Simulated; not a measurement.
# C4H5F: one molecule under many settings

How do the results and run time of C4H5F respond when the settings are drawn wide?

The runs use an electronic-structure code, Gaussian basis; the settings change from run to run.

### 1 The geometry

The structure was relaxed beforehand with PBE0-D4 in a triple-zeta def2 set.

SMILES `CC1C=C1F`, 10 atoms, charge 0, spin multiplicity 1.

Atoms are counted from 1 here; the program's logs count them from 0.

Bond lengths: C1–C2 1.509 Å, C1–H6 1.094 Å, C1–H7 1.093 Å, C1–H8 1.094 Å, C2–C3 1.549 Å, C2–C4 1.461 Å, C2–H9 1.094 Å, C3–C4 1.281 Å, C3–H10 1.075 Å, C4–F5 1.310 Å. Angles: C2–C1–H6 111.1°, C2–C1–H7 110.9°, C2–C1–H8 110.9°, H6–C1–H7 108.2°, H6–C1–H8 107.4°, H7–C1–H8 108.2°, C1–C2–C3 121.3°, C1–C2–C4 122.8°, C1–C2–H9 113.4°, C3–C2–C4 50.3°, C3–C2–H9 116.9°, C4–C2–H9 118.1°, C2–C3–C4 61.3°, C2–C3–H10 144.5°, C4–C3–H10 154.1°, C2–C4–C3 68.4°, C2–C4–F5 143.6°, C3–C4–F5 147.9°.

Geometry (Å):

| atom | x (Å) | y (Å) | z (Å) |
| --- | --- | --- | --- |
| C1 | -0.9002 | -0.8771 | -0.2914 |
| C2 | -0.0138 | 0.0334 | 0.5219 |
| C3 | 1.4236 | 0.3802 | 0.0607 |
| C4 | 0.5227 | 1.2884 | -0.0005 |
| F5 | 0.2065 | 2.5185 | -0.3205 |
| H6 | -1.9572 | -0.6537 | -0.1201 |
| H7 | -0.6972 | -0.7655 | -1.3592 |
| H8 | -0.7381 | -1.9239 | -0.0199 |
| H9 | -0.1817 | -0.0464 | 1.6005 |
| H10 | 2.4187 | -0.0052 | -0.0686 |

### 2 PBE0/aug-cc-pVDZ

Options: charge -1, multiplicity 2, atoms shaken by 0.15 Å, a point charge of 2.00 e beside it, the search for lower states set to light.

File in.yaml:

```yaml
crystal:
  periodic: [false, false, false]
  atoms:
    - {symbol: C, position_ang: [-1.019774, -0.788796, -0.299510]}
    - {symbol: C, position_ang: [-0.051968, 0.149420, 0.425252]}
    - {symbol: C, position_ang: [1.494286, 0.456766, -0.276852]}
    - {symbol: C, position_ang: [0.288837, 1.070979, 0.088420]}
    - {symbol: F, position_ang: [0.395772, 2.378948, -0.426700]}
    - {symbol: H, position_ang: [-2.078698, -0.708442, -0.204144]}
    - {symbol: H, position_ang: [-0.653554, -0.983170, -1.540515]}
    - {symbol: H, position_ang: [-0.752056, -2.065188, -0.000502]}
    - {symbol: H, position_ang: [-0.185971, -0.266946, 1.686434]}
    - {symbol: H, position_ang: [2.429378, -0.054367, -0.191226]}
basis:
  gaussian: {orbitals: aug-cc-pVDZ, point_charges: [{charge: 2.00, position_ang: [6.435, 0.719, -0.649]}]}
total_charge: -1
magnetization: {spin_polarized: true, initial_magnetization: 1}
hamiltonian: {xc: {name: PBE0}}
scf: {lower_state_search: light}
output: {forces: true}
```

Run with:

```
> dft run in.yaml --threads 2 --pin off --events-out ev --progress --plain --max-ram 4352MiB
```

Log:

```text
Functional definition: PBE0
  name "PBE0"
  cite "Adamo & Barone, J. Chem. Phys. 110, 6158 (1999) doi:10.1063/1.478522"
  cite "Perdew, Burke & Ernzerhof, Phys. Rev. Lett. 77, 3865 (1996) doi:10.1103/PhysRevLett.77.3865"
  parent pbe
  parameter a = 0.25
  parameter kappa = 0.804
  parameter beta = 0.06672455060314922
  exchange = (1 - a)*pbe_x(kappa = kappa, mu = beta*pi^2/3) + a*exact_x
  correlation = pbe_c(beta = beta)
1424 factors; their error is unknown
mean field evaluation 1: about -6928.3873 eV, gradient 3.8e1 eV
mean field evaluation 2: about -6914.9769 eV, gradient 6.4e1 eV
mean field evaluation 4: about -6934.8208 eV, gradient 1.1e1 eV
mean field evaluation 8: about -6935.4028 eV, gradient 2.3e-1 eV
mean field evaluation 16: about -6935.4032 eV, gradient 1.9e-3 eV
mean field evaluation 32: about -6935.4032 eV, gradient 1.6e-5 eV
mean field -6935.40318674 eV, -254.8713661275 hartree, gradient 5.5e-6 eV, S^2 0.750035; 2 other end points of the search recorded, 0 dependent functions left out
the calculation of the forces begins
reference -6935.40323127 eV, -254.8713677642 hartree; 20, 19 occupied and 140, 141 virtual orbitals, 1424 factors
Total energy: -6935.40323127 eV, -254.8713677642 hartree
Atom 0 at    -1.019774    -0.788796    -0.299510 Å, force     3.050349    -5.663384    -3.025039 eV/Å
Atom 1 at    -0.051968     0.149420     0.425252 Å, force   -17.656715   -42.593127    17.031527 eV/Å
Atom 2 at     1.494286     0.456766    -0.276852 Å, force    -4.542328    -0.014224     2.558858 eV/Å
Atom 3 at     0.288837     1.070979     0.088420 Å, force    26.006713    40.633125   -18.689811 eV/Å
Atom 4 at     0.395772     2.378948    -0.426700 Å, force    -3.599759     0.622531     1.312308 eV/Å
Atom 5 at    -2.078698    -0.708442    -0.204144 Å, force    -0.970814     0.491700     0.202130 eV/Å
Atom 6 at    -0.653554    -0.983170    -1.540515 Å, force    -1.113957     1.312186     3.483990 eV/Å
Atom 7 at    -0.752056    -2.065188    -0.000502 Å, force    -0.591414     3.985943    -0.352111 eV/Å
Atom 8 at    -0.185971    -0.266946     1.686434 Å, force     0.495770     1.373173    -2.733868 eV/Å
Atom 9 at     2.429378    -0.054367    -0.191226 Å, force     1.580621     0.205023    -0.064847 eV/Å
Dipole moment:    -4.630354    -0.116687     0.489422 e Å
```

Wall time 22 s (2 threads of Arm Neoverse V1, shared host); peak memory 0.65 GiB.

Largest force 51.737 eV/Å, ⟨S²⟩ 0.750.

### 3 B97M-V/def2-mTZVP

Set apart from the defaults: finite nuclei, the search for lower states set to light.

File in.yaml:

```yaml
crystal:
  periodic: [false, false, false]
  atoms:
    - {symbol: C, position_ang: [-0.900193, -0.877067, -0.291410]}
    - {symbol: C, position_ang: [-0.013838, 0.033418, 0.521907]}
    - {symbol: C, position_ang: [1.423597, 0.380248, 0.060652]}
    - {symbol: C, position_ang: [0.522661, 1.288409, -0.000512]}
    - {symbol: F, position_ang: [0.206462, 2.518514, -0.320473]}
    - {symbol: H, position_ang: [-1.957217, -0.653700, -0.120108]}
    - {symbol: H, position_ang: [-0.697244, -0.765536, -1.359221]}
    - {symbol: H, position_ang: [-0.738133, -1.923943, -0.019877]}
    - {symbol: H, position_ang: [-0.181685, -0.046384, 1.600471]}
    - {symbol: H, position_ang: [2.418689, -0.005157, -0.068629]}
basis:
  gaussian: {orbitals: def2-mTZVP, nuclear_model: gaussian}
hamiltonian: {xc: {name: B97M-V}}
scf: {lower_state_search: light}
output: {forces: true}
```

Launched as before.

Log:

```text
Functional definition: B97M-V
  name "B97M-V"
  cite "Mardirossian & Head-Gordon, J. Chem. Phys. 142, 074111 (2015) doi:10.1063/1.4907719"
  cite "Becke, J. Chem. Phys. 107, 8554 (1997) doi:10.1063/1.475007"
  cite "Vydrov & Van Voorhis, J. Chem. Phys. 133, 244103 (2010) doi:10.1063/1.3521275"
  # Of w^i u^j: cxij and so on, Table III.
  parameter cx00 = 1.000
  parameter cx01 = 1.308
  parameter cx02 = 1.901
  parameter cx10 = 0.416
  parameter cx11 = 3.070
  parameter css00 = 1.000
  parameter css02 = -1.855
  parameter css10 = -5.668
  parameter css32 = -20.497
  parameter css42 = -20.364
  parameter cos00 = 1.000
  parameter cos01 = 1.573
  parameter cos03 = -6.298
  parameter cos10 = 2.535
  parameter cos32 = -6.427
  parameter b = 6.0
  parameter c = 0.01
  gx(w, u) = cx00 + cx01*u + cx02*u^2 + (cx10 + cx11*u)*w
  gss(w, u) = css00 + css02*u^2 + css10*w + (css32*w^3 + css42*w^4)*u^2
  gos(w, u) = cos00 + cos01*u + cos03*u^3 + cos10*w + cos32*w^3*u^2
  exchange = spin_sum(e_x_unif_s*gx(b97_w, b97_u_x))
  correlation = spin_sum(e_c_pw_mod_same_spin*gss(b97_w, b97_u_same))
      + integral(e_c_pw_mod_opposite_spin*gos(b97_w_opposite, b97_u_opposite)) + vv10(b, c)
1099 factors; their error is unknown
mean field evaluation 1: about -6935.3566 eV, gradient 6.3e1 eV
mean field evaluation 2: about -6926.1631 eV, gradient 8.5e1 eV
mean field evaluation 4: about -6944.7377 eV, gradient 7.3e0 eV
mean field evaluation 8: about -6944.8565 eV, gradient 2.2e-1 eV
mean field evaluation 16: about -6944.8033 eV, gradient 6.0e-4 eV
mean field -6944.80330155 eV, -255.2168139753 hartree, gradient 2.0e-5 eV, S^2 0.000000; 0 other end points of the search recorded, 0 dependent functions left out
the calculation of the forces begins
reference -6944.80335495 eV, -255.2168159376 hartree; 19, 19 occupied and 91, 91 virtual orbitals, 1099 factors
Total energy: -6944.80335495 eV, -255.2168159376 hartree
Atom 0 at    -0.900193    -0.877067    -0.291410 Å, force     0.022921     0.024310     0.033712 eV/Å
Atom 1 at    -0.013838     0.033418     0.521907 Å, force    -0.011209     0.045370    -0.037828 eV/Å
Atom 2 at     1.423597     0.380248     0.060652 Å, force     0.014384     0.044565    -0.033728 eV/Å
Atom 3 at     0.522661     1.288409    -0.000512 Å, force     0.129204    -0.512840     0.126902 eV/Å
Atom 4 at     0.206462     2.518514    -0.320473 Å, force    -0.085308     0.333899    -0.084983 eV/Å
Atom 5 at    -1.957217    -0.653700    -0.120108 Å, force     0.113307    -0.047884    -0.031869 eV/Å
Atom 6 at    -0.697244    -0.765536    -1.359221 Å, force    -0.032282    -0.023309     0.120674 eV/Å
Atom 7 at    -0.738133    -1.923943    -0.019877 Å, force    -0.037207     0.113019    -0.044554 eV/Å
Atom 8 at    -0.181685    -0.046384     1.600471 Å, force    -0.015608    -0.013990    -0.062763 eV/Å
Atom 9 at     2.418689    -0.005157    -0.068629 Å, force    -0.098202     0.036859     0.014437 eV/Å
Dipole moment:     0.076188    -0.219114     0.039580 e Å
```

It took 7.5 s on 2 threads of Arm Neoverse V1, shared host.

Largest force 0.544 eV/Å, dipole 1.13 D.

### 4 SVWN5/aug-pcseg-2

Options: charge +1, multiplicity 2.

in.yaml: that of step 3 with these lines changed.

```diff
@@ -14,5 +14,6 @@
 basis:
-  gaussian: {orbitals: def2-mTZVP, nuclear_model: gaussian}
-hamiltonian: {xc: {name: B97M-V}}
-scf: {lower_state_search: light}
+  gaussian: {orbitals: aug-pcseg-2}
+total_charge: 1
+magnetization: {spin_polarized: true, initial_magnetization: 1}
+hamiltonian: {xc: {name: SVWN5}}
 output: {forces: true}
```

Launched as before.

Log:

```text
Functional definition: SVWN5
  name "SVWN5"
  cite "Dirac, Proc. Camb. Phil. Soc. 26, 376 (1930) doi:10.1017/S0305004100016108"
  cite "Slater, Phys. Rev. 81, 385 (1951) doi:10.1103/PhysRev.81.385"
  cite "Vosko, Wilk & Nusair, Can. J. Phys. 58, 1200 (1980) doi:10.1139/p80-159"
  exchange = slater_x
  correlation = vwn5_c
1312 factors; their error is unknown
mean field evaluation 1: about -6861.3737 eV, gradient 6.5e1 eV
mean field evaluation 2: about -6831.1119 eV, gradient 9.3e1 eV
mean field evaluation 4: about -6879.7345 eV, gradient 1.1e1 eV
mean field evaluation 8: about -6880.2276 eV, gradient 1.8e-1 eV
mean field evaluation 16: about -6880.1610 eV, gradient 5.4e-3 eV
mean field evaluation 32: about -6880.1350 eV, gradient 1.5e0 eV
mean field -6880.16102103 eV, -252.8412539822 hartree, gradient 3.3e-5 eV, S^2 0.751096; 4 other end points of the search recorded, 0 dependent functions left out
the calculation of the forces begins
reference -6880.16106747 eV, -252.8412556888 hartree; 19, 18 occupied and 326, 327 virtual orbitals, 1312 factors
Total energy: -6880.16106747 eV, -252.8412556888 hartree
Atom 0 at    -0.900193    -0.877067    -0.291410 Å, force    -0.348509    -0.612806    -0.306713 eV/Å
Atom 1 at    -0.013838     0.033418     0.521907 Å, force     1.937777     1.802744    -1.689835 eV/Å
Atom 2 at     1.423597     0.380248     0.060652 Å, force     1.249307    -2.911460     0.749672 eV/Å
Atom 3 at     0.522661     1.288409    -0.000512 Å, force    -4.286372     3.884724     0.008997 eV/Å
Atom 4 at     0.206462     2.518514    -0.320473 Å, force     0.792064    -2.093596     0.459443 eV/Å
Atom 5 at    -1.957217    -0.653700    -0.120108 Å, force    -0.160963     0.266096     0.208284 eV/Å
Atom 6 at    -0.697244    -0.765536    -1.359221 Å, force     0.126340     0.117177    -0.210916 eV/Å
Atom 7 at    -0.738133    -1.923943    -0.019877 Å, force     0.167432    -0.163733     0.180065 eV/Å
Atom 8 at    -0.181685    -0.046384     1.600471 Å, force    -0.090667    -0.079226     0.743092 eV/Å
Atom 9 at     2.418689    -0.005157    -0.068629 Å, force     0.613591    -0.209920    -0.142088 eV/Å
Dipole moment:     0.262592    -0.470315     0.165488 e Å
```

It took 11 s on 2 threads of Arm Neoverse V1, shared host; peak memory 0.68 GiB.

Largest force 5.785 eV/Å, ⟨S²⟩ 0.751.

### 5 revPBE/aug-cc-pVDZ

Options: D3(BJ) with three-body dispersion.

in.yaml: that of step 4 with these lines changed.

```diff
@@ -14,6 +14,4 @@
 basis:
-  gaussian: {orbitals: aug-pcseg-2}
-total_charge: 1
-magnetization: {spin_polarized: true, initial_magnetization: 1}
-hamiltonian: {xc: {name: SVWN5}}
+  gaussian: {orbitals: aug-cc-pVDZ}
+hamiltonian: {xc: {name: revPBE}, dispersion: d3bjatm}
 output: {forces: true}
```

Launched as before.

Log:

```text
Functional definition: revPBE
  name "revPBE"
  cite "Zhang & Yang, Phys. Rev. Lett. 80, 890 (1998) doi:10.1103/PhysRevLett.80.890"
  cite "Perdew, Burke & Ernzerhof, Phys. Rev. Lett. 77, 3865 (1996) doi:10.1103/PhysRevLett.77.3865"
  parameter kappa = 1.245
  parameter beta = 0.06672455060314922
  exchange = pbe_x(kappa = kappa, mu = beta*pi^2/3)
  correlation = pbe_c(beta = beta)
1424 factors; their error is unknown
mean field evaluation 1: about -6927.8538 eV, gradient 7.5e1 eV
mean field evaluation 2: about -6887.6717 eV, gradient 1.4e2 eV
mean field evaluation 4: about -6941.4579 eV, gradient 2.1e1 eV
mean field evaluation 8: about -6942.3483 eV, gradient 1.9e-1 eV
mean field evaluation 16: about -6942.2886 eV, gradient 5.6e-3 eV
mean field -6942.28862979 eV, -255.1244014924 hartree, gradient 2.4e-5 eV, S^2 0.000000; 0 other end points of the search recorded, 0 dependent functions left out
the calculation of the forces begins
reference -6942.28874298 eV, -255.1244056520 hartree; 19, 19 occupied and 141, 141 virtual orbitals, 1424 factors
Total energy: -6942.74183918 eV, -255.1410566304 hartree
Atom 0 at    -0.900193    -0.877067    -0.291410 Å, force    -0.029634    -0.039572    -0.027610 eV/Å
Atom 1 at    -0.013838     0.033418     0.521907 Å, force    -0.367981    -0.338878     0.200640 eV/Å
Atom 2 at     1.423597     0.380248     0.060652 Å, force     1.251537    -0.900323    -0.020050 eV/Å
Atom 3 at     0.522661     1.288409    -0.000512 Å, force    -0.576418     0.416609     0.038650 eV/Å
Atom 4 at     0.206462     2.518514    -0.320473 Å, force    -0.377862     1.424913    -0.369717 eV/Å
Atom 5 at    -1.957217    -0.653700    -0.120108 Å, force    -0.450887     0.095599     0.075103 eV/Å
Atom 6 at    -0.697244    -0.765536    -1.359221 Å, force     0.084259     0.048291    -0.449896 eV/Å
Atom 7 at    -0.738133    -1.923943    -0.019877 Å, force     0.067385    -0.451290     0.117889 eV/Å
Atom 8 at    -0.181685    -0.046384     1.600471 Å, force    -0.086792    -0.050805     0.495817 eV/Å
Atom 9 at     2.418689    -0.005157    -0.068629 Å, force     0.486393    -0.204544    -0.060825 eV/Å
Dipole moment:     0.068859    -0.215167     0.038630 e Å
```

Wall time 3.5 s (2 threads of Arm Neoverse V1, shared host).

Largest force 1.542 eV/Å, dipole 1.10 D.

### 6 BHLYP/def2-TZVP

This run has multiplicity 3.

in.yaml: that of step 5 with these lines changed.

```diff
@@ -14,4 +14,4 @@
 basis:
-  gaussian: {orbitals: aug-cc-pVDZ}
-hamiltonian: {xc: {name: revPBE}, dispersion: d3bjatm}
-output: {forces: true}
+  gaussian: {orbitals: def2-TZVP}
+magnetization: {spin_polarized: true, initial_magnetization: 2}
+hamiltonian: {xc: {name: BHLYP}}
```

The command is unchanged.

Log:

```text
Functional definition: BHLYP
  name "BHLYP"
  cite "Becke, J. Chem. Phys. 98, 1372 (1993) doi:10.1063/1.464304"
  cite "Becke, Phys. Rev. A 38, 3098 (1988) doi:10.1103/PhysRevA.38.3098"
  cite "Lee, Yang & Parr, Phys. Rev. B 37, 785 (1988) doi:10.1103/PhysRevB.37.785"
  parameter a = 0.5
  exchange = (1 - a)*b88_x + a*exact_x
  correlation = lyp_c
1279 factors; their error is unknown
mean field evaluation 1: about -6932.5833 eV, gradient 3.3e1 eV
mean field evaluation 2: about -6934.4988 eV, gradient 2.6e1 eV
mean field evaluation 4: about -6937.8577 eV, gradient 2.3e0 eV
mean field evaluation 8: about -6937.8828 eV, gradient 1.1e-1 eV
mean field evaluation 16: about -6937.9189 eV, gradient 1.3e-3 eV
mean field -6937.91892622 eV, -254.9638178483 hartree, gradient 2.1e-5 eV, S^2 2.013861; 0 other end points of the search recorded, 0 dependent functions left out
reference -6937.91909290 eV, -254.9638239735 hartree; 20, 18 occupied and 165, 167 virtual orbitals, 1279 factors
Total energy: -6937.91909290 eV, -254.9638239735 hartree
```

Run time: 6 s. Hardware: 2 threads of Arm Neoverse V1, shared host; peak memory 0.48 GiB.

⟨S²⟩ 2.014.

### 7 PBE0-DH/cc-pVTZ

Options: charge +1, multiplicity 2.

in.yaml: that of step 6 with these lines changed.

```diff
@@ -14,4 +14,6 @@
 basis:
-  gaussian: {orbitals: def2-TZVP}
-magnetization: {spin_polarized: true, initial_magnetization: 2}
-hamiltonian: {xc: {name: BHLYP}}
+  gaussian: {orbitals: cc-pVTZ}
+total_charge: 1
+magnetization: {spin_polarized: true, initial_magnetization: 1}
+hamiltonian: {xc: {name: PBE0-DH}}
+output: {forces: true}
```

Same command.

Log:

```text
Functional definition: PBE0-DH
  name "PBE0-DH"
  cite "Brémond & Adamo, J. Chem. Phys. 135, 024106 (2011) doi:10.1063/1.3604569"
  cite "Perdew, Burke & Ernzerhof, Phys. Rev. Lett. 77, 3865 (1996) doi:10.1103/PhysRevLett.77.3865"
  parameter a = 1/2
  parameter c = 1/8
  exchange = (1 - a)*pbe_x + a*exact_x
  correlation = (1 - c)*pbe_c + c*(mp2_os + mp2_ss)
1270 factors; integrals over basis functions are off by at most 1.0e-3 eV
mean field evaluation 1: about -6918.8758 eV, gradient 3.9e1 eV
mean field evaluation 2: about -6919.0419 eV, gradient 3.9e1 eV
mean field evaluation 4: about -6924.9543 eV, gradient 5.6e0 eV
mean field evaluation 8: about -6925.0960 eV, gradient 2.8e-1 eV
mean field evaluation 16: about -6925.0977 eV, gradient 4.1e-3 eV
mean field evaluation 32: about -6925.0977 eV, gradient 2.8e-6 eV
mean field -6925.09766055 eV, -254.4926450255 hartree, gradient 2.8e-6 eV, S^2 0.755463; 2 other end points of the search recorded, 0 dependent functions left out
5 core orbitals not correlated: weight in the atoms' cores, before any rotation towards them, 1.000 or more for the frozen orbitals, at most 0.000 for the correlated occupied ones
reference -6925.09767664 eV, -254.4926456167 hartree; 14, 13 occupied and 201, 202 virtual orbitals, 1270 factors
second order -28.54855072 eV of doubles, -0.00000000 eV of singles
the calculation of the forces begins
Total energy: -6928.66624548 eV, -254.6237881027 hartree
Atom 0 at    -0.900193    -0.877067    -0.291410 Å, force    -0.674970    -0.841373    -0.823155 eV/Å
Atom 1 at    -0.013838     0.033418     0.521907 Å, force     1.878340     1.758566    -0.867473 eV/Å
Atom 2 at     1.423597     0.380248     0.060652 Å, force     2.003137    -3.533511     0.720055 eV/Å
Atom 3 at     0.522661     1.288409    -0.000512 Å, force    -4.902833     4.635373    -0.140332 eV/Å
Atom 4 at     0.206462     2.518514    -0.320473 Å, force     0.987419    -2.655385     0.591603 eV/Å
Atom 5 at    -1.957217    -0.653700    -0.120108 Å, force     0.311723     0.189868     0.116685 eV/Å
Atom 6 at    -0.697244    -0.765536    -1.359221 Å, force    -0.024219     0.012348     0.220611 eV/Å
Atom 7 at    -0.738133    -1.923943    -0.019877 Å, force     0.151034     0.304572     0.085197 eV/Å
Atom 8 at    -0.181685    -0.046384     1.600471 Å, force     0.123461     0.069765     0.173579 eV/Å
Atom 9 at     2.418689    -0.005157    -0.068629 Å, force     0.146908     0.059777    -0.076770 eV/Å
Dipole moment:     0.341985    -0.439320     0.167023 e Å
```

Wall time 34 s (2 threads of Arm Neoverse V1, shared host); peak memory 1.1 GiB.

Largest force 6.749 eV/Å, ⟨S²⟩ 0.755.

### 8 PBE0-DH/cc-pVTZ

Set apart from the defaults: relativity set to none, high accuracy.

in.yaml: that of step 7 with these lines changed.

```diff
@@ -15,5 +15,4 @@
   gaussian: {orbitals: cc-pVTZ}
-total_charge: 1
-magnetization: {spin_polarized: true, initial_magnetization: 1}
-hamiltonian: {xc: {name: PBE0-DH}}
+hamiltonian: {xc: {name: PBE0-DH}, pseudopotentials: {relativity: none}}
+accuracy: high
 output: {forces: true}
```

The command is unchanged.

Log:

```text
Functional definition: PBE0-DH
  name "PBE0-DH"
  cite "Brémond & Adamo, J. Chem. Phys. 135, 024106 (2011) doi:10.1063/1.3604569"
  cite "Perdew, Burke & Ernzerhof, Phys. Rev. Lett. 77, 3865 (1996) doi:10.1103/PhysRevLett.77.3865"
  parameter a = 1/2
  parameter c = 1/8
  exchange = (1 - a)*pbe_x + a*exact_x
  correlation = (1 - c)*pbe_c + c*(mp2_os + mp2_ss)
3874 factors; integrals over basis functions are off by at most 3.4e-9 eV
mean field evaluation 1: about -6929.8419 eV, gradient 4.6e1 eV
mean field evaluation 2: about -6930.0091 eV, gradient 4.6e1 eV
mean field evaluation 4: about -6934.4597 eV, gradient 6.8e0 eV
mean field evaluation 8: about -6934.5555 eV, gradient 5.9e-1 eV
mean field evaluation 16: about -6934.5563 eV, gradient 2.6e-4 eV
mean field -6934.55625139 eV, -254.8402418274 hartree, gradient 4.3e-8 eV, S^2 0.000000; 0 other end points of the search recorded, 0 dependent functions left out
5 core orbitals not correlated: weight in the atoms' cores, before any rotation towards them, 1.000 or more for the frozen orbitals, at most 0.000 for the correlated occupied ones
reference -6934.55625309 eV, -254.8402418902 hartree; 14, 14 occupied and 201, 201 virtual orbitals, 3874 factors
second order -29.91436232 eV of doubles, -0.00000000 eV of singles
the calculation of the forces begins
Total energy: -6938.29554838 eV, -254.9776584575 hartree
Atom 0 at    -0.900193    -0.877067    -0.291410 Å, force    -0.030897    -0.032452    -0.033176 eV/Å
Atom 1 at    -0.013838     0.033418     0.521907 Å, force     0.031640     0.030658     0.045742 eV/Å
Atom 2 at     1.423597     0.380248     0.060652 Å, force    -0.073779     0.037750     0.003283 eV/Å
Atom 3 at     0.522661     1.288409    -0.000512 Å, force     0.019032     0.051668    -0.034585 eV/Å
Atom 4 at     0.206462     2.518514    -0.320473 Å, force     0.066732    -0.271098     0.075404 eV/Å
Atom 5 at    -1.957217    -0.653700    -0.120108 Å, force     0.144158    -0.025344    -0.020597 eV/Å
Atom 6 at    -0.697244    -0.765536    -1.359221 Å, force    -0.022322    -0.010959     0.144321 eV/Å
Atom 7 at    -0.738133    -1.923943    -0.019877 Å, force    -0.017004     0.142577    -0.033949 eV/Å
Atom 8 at    -0.181685    -0.046384     1.600471 Å, force     0.030521     0.017185    -0.165391 eV/Å
Atom 9 at     2.418689    -0.005157    -0.068629 Å, force    -0.148082     0.060015     0.018948 eV/Å
Dipole moment:     0.076779    -0.232525     0.039544 e Å
```

It took 64 s on 2 threads of Arm Neoverse V1, shared host; peak memory 1.3 GiB.

Largest force 0.289 eV/Å, dipole 1.19 D.

(Part 1 of 2 ends here.)
